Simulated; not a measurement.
# SiF+ (triplet): the correlation ladder, 6-31G, part 2 of 2

Gaussian basis; 6-31G, core rule «outside noble gas», up to 6 orbitals frozen.

## 9. CISDTQ

Input file in.yaml:

```yaml
crystal:
  periodic: [false, false, false]
  atoms:
    - {symbol: Si, position_ang: [0.000000, 0.000000, 0.000000]}
    - {symbol: F, position_ang: [0.000000, 0.000000, 1.554800]}
basis:
  gaussian: {orbitals: 6-31G}
total_charge: 1
magnetization: {spin_polarized: false, initial_magnetization: 2}
correlation: {active_space: {ras: {orbitals: [4, 2, 10], electrons: 10, max_holes: 4, max_particles: 4}, fixed_orbitals: true}}
```

Run with:

```sh
$ dft run in.yaml --threads 1 --pin off --events-out ev --progress --plain --max-ram 2393MiB
```

The program printed:

```text
Functional definition: HF
  name "HF"
  cite "Fock, Z. Phys. 61, 126 (1930) doi:10.1007/BF01340294"
  parent pbe
  exchange = exact_x
  correlation = 0
215 factors; integrals over basis functions are off by at most 1.7e-4 eV
mean field evaluation 1: about -10547.2111 eV, gradient 6.2e1 eV
mean field evaluation 2: about -10547.3535 eV, gradient 6.1e1 eV
mean field evaluation 4: about -10554.3265 eV, gradient 8.6e0 eV
mean field evaluation 8: about -10554.6830 eV, gradient 3.7e-1 eV
mean field evaluation 16: about -10554.6838 eV, gradient 1.2e-6 eV
mean field evaluation 32: about -10551.4838 eV, gradient 3.5e0 eV
mean field evaluation 64: about -10551.3985 eV, gradient 2.8e-1 eV
mean field evaluation 96: about -10547.3532 eV, gradient 6.1e1 eV
mean field -10554.68376793 eV, -387.8774742498 hartree, gradient 1.8e-6 eV, S^2 2.000000; 8 other end points of the search recorded, 0 dependent functions left out
reference -10554.68376793 eV, -387.8774742498 hartree; 12, 10 occupied and 10, 12 virtual orbitals, 215 factors
state -10558.79307552 eV, -388.0284885183 hartree
Total energy: -10558.79307552 eV, -388.0284885183 hartree
```

Wall time 20 s (1 thread of Intel Xeon at 2.50GHz, shared host).

From the report: 322,600 determinants.

## 10. CCSDTQ on ROHF

in.yaml: that of step 9 with these lines changed.

```diff
@@ -9,2 +9,2 @@
 magnetization: {spin_polarized: false, initial_magnetization: 2}
-correlation: {active_space: {ras: {orbitals: [4, 2, 10], electrons: 10, max_holes: 4, max_particles: 4}, fixed_orbitals: true}}
+correlation: {method: ccsdtq, electrons: outside_noble_gas}
```

Launched as before.

The program printed, cut to the lines that bear on the results:

```text
Functional definition: HF
  name "HF"
  cite "Fock, Z. Phys. 61, 126 (1930) doi:10.1007/BF01340294"
  parent pbe
[...]
395 factors; integrals over basis functions are off by at most 4.6e-8 eV
[...]
mean field -10554.68401402 eV, -387.8774832936 hartree, gradient 1.8e-6 eV, S^2 2.000000; 8 other end points of the search recorded, 0 dependent functions left out
[...]
determinant -10554.68401402 eV, -387.8774832936 hartree, with singles and doubles -10558.68973860 eV, -388.0246909567 hartree
determinant -10551.57454324 eV, -387.7632123500 hartree, with singles and doubles -10554.77616916 eV, -387.8808699325 hartree
determinant -10551.36308708 eV, -387.7554414793 hartree, with singles and doubles -10554.57584408 eV, -387.8735081214 hartree
6 core orbitals not correlated: weight in the atoms' cores, before any rotation towards them, 1.000 or more for the frozen orbitals, at most 0.000 for the correlated occupied ones
reference -10554.68401402 eV, -387.8774832936 hartree; 6, 4 occupied and 10, 12 virtual orbitals, 395 factors
second order -3.96069230 eV of doubles, -0.01722559 eV of singles
cycle   1  -3.77592458 eV  change    2.0e-1 eV  update   9.3e-2
[...]
cycle  20  -4.11838073 eV  change   -3.9e-7 eV  update   8.2e-7
Total energy: -10558.80239476 eV, -388.0288309939 hartree
```

It took 2 min on 1 thread of Intel Xeon at 2.50GHz, shared host; peak memory 0.38 GiB.

From the report: correlation -4.1184 eV; T1 0.026; largest double amplitude 0.05.

## 11. CCSDTQ on UHF

in.yaml: that of step 10 with these lines changed.

```diff
@@ -8,3 +8,3 @@
 total_charge: 1
-magnetization: {spin_polarized: false, initial_magnetization: 2}
+magnetization: {spin_polarized: true, initial_magnetization: 2}
 correlation: {method: ccsdtq, electrons: outside_noble_gas}
```

Same command.

The program printed, cut to the lines that bear on the results:

```text
Functional definition: HF
  name "HF"
  cite "Fock, Z. Phys. 61, 126 (1930) doi:10.1007/BF01340294"
  parent pbe
[...]
395 factors; integrals over basis functions are off by at most 4.6e-8 eV
[...]
mean field -10554.71719309 eV, -387.8787026018 hartree, gradient 3.7e-6 eV, S^2 2.003977; 8 other end points of the search recorded, 0 dependent functions left out
determinant -10554.71719309 eV, -387.8787026018 hartree, with singles and doubles -10558.69058849 eV, -388.0247221895 hartree
determinant -10551.62348414 eV, -387.7650108948 hartree, with singles and doubles -10554.77660466 eV, -387.8808859368 hartree
determinant -10551.41629461 eV, -387.7573968202 hartree, with singles and doubles -10554.57638034 eV, -387.8735278288 hartree
6 core orbitals not correlated: weight in the atoms' cores, before any rotation towards them, 1.000 or more for the frozen orbitals, at most 0.000 for the correlated occupied ones
reference -10554.71719309 eV, -387.8787026018 hartree; 6, 4 occupied and 10, 12 virtual orbitals, 395 factors
second order -3.95402110 eV of doubles, -0.00000000 eV of singles
cycle   1  -3.75338165 eV  change    2.0e-1 eV  update   9.2e-2
[...]
cycle  19  -4.08578970 eV  change   -4.9e-7 eV  update   1.1e-6
Total energy: -10558.80298279 eV, -388.0288526040 hartree
```

Run time: 1.9 min. Hardware: 1 thread of Intel Xeon at 2.50GHz, shared host; peak memory 0.38 GiB.

From the report: ⟨S²⟩ of the determinant 2.004 (pure triplet: 2.00); correlation -4.0858 eV; T1 0.022; largest double amplitude 0.05.

## 12. CASSCF and MRCISD+Q, 10 electrons in 8 orbitals

Input file in.yaml:

```yaml
crystal:
  periodic: [false, false, false]
  atoms:
    - {symbol: Si, position_ang: [0.000000, 0.000000, 0.000000]}
    - {symbol: F, position_ang: [0.000000, 0.000000, 1.554800]}
basis:
  gaussian: {orbitals: 6-31G}
total_charge: 1
magnetization: {spin_polarized: false, initial_magnetization: 2}
correlation: {method: fic_mrcisd_q, electrons: outside_noble_gas, active_space: {window: {electrons: 10, orbitals: 8}, shells: [{species: F, l: s, shell: 2}, {species: F, l: p, shell: 2}, {species: Si, l: s, shell: 3}, {species: Si, l: p, shell: 3}]}}
```

Same command.

The program printed, cut to the lines that bear on the results:

```text
Functional definition: HF
  name "HF"
  cite "Fock, Z. Phys. 61, 126 (1930) doi:10.1007/BF01340294"
  parent pbe
[...]
395 factors; integrals over basis functions are off by at most 4.6e-8 eV
[...]
mean field -10554.68401402 eV, -387.8774832936 hartree, gradient 1.8e-6 eV, S^2 2.000000; 8 other end points of the search recorded, 0 dependent functions left out
reference -10554.68401402 eV, -387.8774832936 hartree; 12, 10 occupied and 10, 12 virtual orbitals, 395 factors
state -10556.44443685 eV, -387.9421776393 hartree
contracted CI cycle   1: correlation 0.00000000 eV, 0.0000000000 hartree, residual 1.59e1 eV
contracted CI cycle   2: correlation -2.12999817 eV, -0.0782759888 hartree, residual 3.32e0 eV
contracted CI cycle   3: correlation -2.24200112 eV, -0.0823920216 hartree, residual 9.64e-1 eV
contracted CI cycle   4: correlation -2.25170958 eV, -0.0827488009 hartree, residual 2.59e-1 eV
contracted CI cycle   5: correlation -2.25247684 eV, -0.0827769970 hartree, residual 8.38e-2 eV
contracted CI cycle   6: correlation -2.25255962 eV, -0.0827800392 hartree, residual 2.38e-2 eV
contracted CI cycle   7: correlation -2.25256609 eV, -0.0827802768 hartree, residual 6.21e-3 eV
contracted CI cycle   8: correlation -2.25256655 eV, -0.0827802939 hartree, residual 1.95e-3 eV
contracted CI cycle   9: correlation -2.25256660 eV, -0.0827802956 hartree, residual 6.27e-4 eV
state -10556.44443685 eV, -387.9421776393 hartree; corrected -10558.75195611 eV, -388.0269774081 hartree
Total energy: -10558.75195611 eV, -388.0269774081 hartree
Checks for a lower state left out: starts, orbital_swaps
```

Run time: 11 s. Hardware: 1 thread of Intel Xeon at 2.50GHz, shared host.

From the report: 784 determinants; active occupations 2.00, 2.00, 1.98, 1.97, 1.00, 1.00, 0.02, 0.02.

## 13. CASSCF and NEVPT2, 10 electrons in 8 orbitals

Input file in.yaml:

```yaml
crystal:
  periodic: [false, false, false]
  atoms:
    - {symbol: Si, position_ang: [0.000000, 0.000000, 0.000000]}
    - {symbol: F, position_ang: [0.000000, 0.000000, 1.554800]}
basis:
  gaussian: {orbitals: 6-31G}
total_charge: 1
magnetization: {spin_polarized: false, initial_magnetization: 2}
correlation: {method: sc_nevpt2, electrons: outside_noble_gas, active_space: {window: {electrons: 10, orbitals: 8}, shells: [{species: F, l: s, shell: 2}, {species: F, l: p, shell: 2}, {species: Si, l: s, shell: 3}, {species: Si, l: p, shell: 3}]}}
```

Same command.

The program printed, cut to the lines that bear on the results:

```text
Functional definition: HF
  name "HF"
  cite "Fock, Z. Phys. 61, 126 (1930) doi:10.1007/BF01340294"
  parent pbe
[...]
395 factors; integrals over basis functions are off by at most 4.6e-8 eV
[...]
mean field -10554.68401402 eV, -387.8774832936 hartree, gradient 1.8e-6 eV, S^2 2.000000; 8 other end points of the search recorded, 0 dependent functions left out
reference -10554.68401402 eV, -387.8774832936 hartree; 12, 10 occupied and 10, 12 virtual orbitals, 395 factors
state -10556.44443685 eV, -387.9421776393 hartree
state -10556.44443685 eV, -387.9421776393 hartree; corrected -10558.45660413 eV, -388.0161234229 hartree
Total energy: -10558.45660413 eV, -388.0161234229 hartree
Checks for a lower state left out: starts, orbital_swaps
```

It took 7 s on 1 thread of Intel Xeon at 2.50GHz, shared host.

From the report: 784 determinants; active occupations 2.00, 2.00, 1.98, 1.97, 1.00, 1.00, 0.02, 0.02.

## 14. Full CI

Input file in.yaml:

```yaml
crystal:
  periodic: [false, false, false]
  atoms:
    - {symbol: Si, position_ang: [0.000000, 0.000000, 0.000000]}
    - {symbol: F, position_ang: [0.000000, 0.000000, 1.554800]}
basis:
  gaussian: {orbitals: 6-31G}
total_charge: 1
magnetization: {spin_polarized: false, initial_magnetization: 2}
correlation: {method: fci, electrons: outside_noble_gas}
```

The command is unchanged.

The program printed, cut to the lines that bear on the results:

```text
Functional definition: HF
  name "HF"
  cite "Fock, Z. Phys. 61, 126 (1930) doi:10.1007/BF01340294"
  parent pbe
[...]
395 factors; integrals over basis functions are off by at most 4.6e-8 eV
[...]
mean field -10554.68401402 eV, -387.8774832936 hartree, gradient 1.8e-6 eV, S^2 2.000000; 8 other end points of the search recorded, 0 dependent functions left out
[...]
determinant -10554.68401402 eV, -387.8774832936 hartree, with singles and doubles -10558.68972950 eV, -388.0246906221 hartree
determinant -10551.57454324 eV, -387.7632123500 hartree, with singles and doubles -10554.77613492 eV, -387.8808686741 hartree
determinant -10551.36308708 eV, -387.7554414793 hartree, with singles and doubles -10554.57581082 eV, -387.8735068992 hartree
6 core orbitals not correlated: weight in the atoms' cores, before any rotation towards them, 1.000 or more for the frozen orbitals, at most 0.000 for the correlated occupied ones
reference -10554.68401402 eV, -387.8774832936 hartree; 6, 4 occupied and 10, 12 virtual orbitals, 395 factors
state -10558.80180343 eV, -388.0288092633 hartree
Total energy: -10558.80180343 eV, -388.0288092633 hartree
```

Wall time 1.8 min (1 thread of Intel Xeon at 2.50GHz, shared host); peak memory 0.55 GiB.

From the report: 4,769,856 determinants, symmetry B1.

## 15. Natural occupations

Natural occupations of the FCI state about the gap (report; correlated orbitals 2 to 11): 1.980, 1.965, 1.961, 1.003, 1.002, 0.033, 0.028, 0.015, 0.009, 0.006. The count of effectively unpaired electrons, Σ n²(2 − n)², is 2.02; a single determinant of this spin has 2.

## 16. Misses and costs

The yardstick is full CI for this spin, exact in this basis with these frozen cores. Rows without a time come out of other runs: HF, MP2 and CCSD of CCSD(T), CCSDT of CCSDT(Q), CASSCF and MRCISD of the multireference runs. The times of RCCSD(T), UCCSD(T) include forces.

Differences are taken before rounding.

```tsv
method	energy from the lowest RHF (kcal/mol)	from FCI (kcal/mol)	time
RHF	0.00	+94.96	
UHF	-0.77	+94.20	
RMP2	-91.73	+3.23	
UMP2	-91.95	+3.02	
CISD	-88.99	+5.98	3.4 s
RCCSD	-92.40	+2.57	
UCCSD	-92.41	+2.55	
RCCSD(T)	-94.45	+0.51	6.5 s
UCCSD(T)	-94.46	+0.50	11 s
BCCD(T)	-94.54	+0.42	9.6 s
RCCSDT	-94.76	+0.21	
UCCSDT	-94.77	+0.20	
CISDTQ	-94.76	+0.20	20 s
RCCSDT(Q)	-94.94	+0.02	24 s
UCCSDT(Q)	-95.07	-0.11	19 s
RCCSDTQ	-94.98	-0.01	2 min
UCCSDTQ	-94.99	-0.03	1.9 min
CASSCF valence	-40.60	+54.36	
NEVPT2 valence	-87.00	+7.96	7 s
MRCISD valence	-92.55	+2.42	
MRCISD+Q valence	-93.81	+1.15	11 s
FCI	-94.96	0	1.8 min
```

Among the levels timed on like hardware and quicker than the yardstick, those that no quicker one beats, quickest first: CISD (3.4 s, +5.98 kcal/mol); RCCSD(T) (6.5 s, +0.51 kcal/mol); BCCD(T) (9.6 s, +0.42 kcal/mol); UCCSDT(Q) (19 s, -0.11 kcal/mol); RCCSDT(Q) (24 s, +0.02 kcal/mol).

## 17. What came out

What follows sums up all 2 parts.

| quantity | value |
| --- | --- |
| FCI below the RHF energy | -4.1180 eV |
| RMP2 from FCI | +3.23 kcal/mol |
| UMP2 from FCI | +3.02 kcal/mol |
| RCCSD from FCI | +2.57 kcal/mol |
| RCCSD(T) from FCI | +0.51 kcal/mol |
| UCCSD(T) from FCI | +0.50 kcal/mol |
| RCCSDT(Q) from FCI | +0.02 kcal/mol |
| UCCSDT(Q) from FCI | -0.11 kcal/mol |
| NEVPT2 valence from FCI | +7.96 kcal/mol |
| MRCISD+Q valence from FCI | +1.15 kcal/mol |
| levels within 1 kcal/mol (43 meV) | RCCSD(T), UCCSD(T), BCCD(T), RCCSDT, UCCSDT, CISDTQ, RCCSDT(Q), UCCSDT(Q), RCCSDTQ, UCCSDTQ |
| T1 diagnostic | 0.028 |
| effectively unpaired electrons | 2.02 |

**Reading.** RCCSD(T) misses by +0.51 kcal/mol, 0.5 % of the correlation energy. UCCSDT(Q) falls below full CI: unrestricted runs freeze a spin-polarised core, another one than full CI's, and coupled cluster isn't variational. One determinant dominates. Of the multireference levels listed MRCISD+Q valence comes nearest in total energy (+1.15 kcal/mol), which doesn't show that its space is the better one. These misses are within one basis, not against nature; the frozen cores of restricted and unrestricted runs differ, which can shift their rows.

For cost: RCCSDT(Q) gets within 0.02 kcal/mol in 24 s, where FCI took 1.8 min; the quickest level in the cost chart, CISD, takes 3.4 s and misses by 5.98 kcal/mol.
